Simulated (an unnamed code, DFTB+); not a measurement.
# Bulk modulus of α-phase B: levels of theory against measurement

Reference value: 224 ± 7 GPa (measured, room temperature, not corrected to a static lattice; as tabulated in Cherednichenko and Solozhenko (2017), arXiv:1709.01104).

```
level (code)              value (GPa)  cell (Å³/atom)
------------------------  -----------  --------------
GFN1-xTB as cut by DFTB+          211            7.69
LDA (unnamed code)                      226            6.99
BLYP (unnamed code)              (withheld)            7.39
PBEsol (unnamed code)                   218            7.15
rVV10 (unnamed code)             (withheld)            7.26
r²SCAN (unnamed code)                   214            7.22
r²SCAN-D4 (unnamed code)                218            7.16
```

Problem. Complete the blanks.

Solution. 
- BLYP (unnamed code), value (GPa): 193
- rVV10 (unnamed code), value (GPa): 207

Differences against the reference: GFN1-xTB as cut by DFTB+ -5.8 %, LDA +0.9 %, BLYP -13.8 %, PBEsol -2.7 %, rVV10 -7.6 %, r²SCAN -4.5 %, r²SCAN-D4 -2.7 %.

The reference is not for a static lattice or low temperature, so close values are not ranked against it. Within the reference's own bar: LDA, PBEsol, r²SCAN-D4.

The reference isn't brought to a static lattice, while the calculations are for one, so the differences are not the levels' errors alone. A static lattice is as a rule stiffer than a warm one, by over a tenth in soft solids.  GFN1-xTB as cut by DFTB+: the method was fitted mainly to molecules. GFN1-xTB as cut by DFTB+: codes differ in how they cut the long-range tail of xTB's charge interaction in a crystal, so the value belongs to this code. Each level is taken at its own relaxed cell. Cutoffs differ between the levels. The unnamed code's density-functional and Hartree–Fock values are scalar-relativistic unless marked +SOC, with PAW data made under PBE.

Differences are worked out from the printed values.
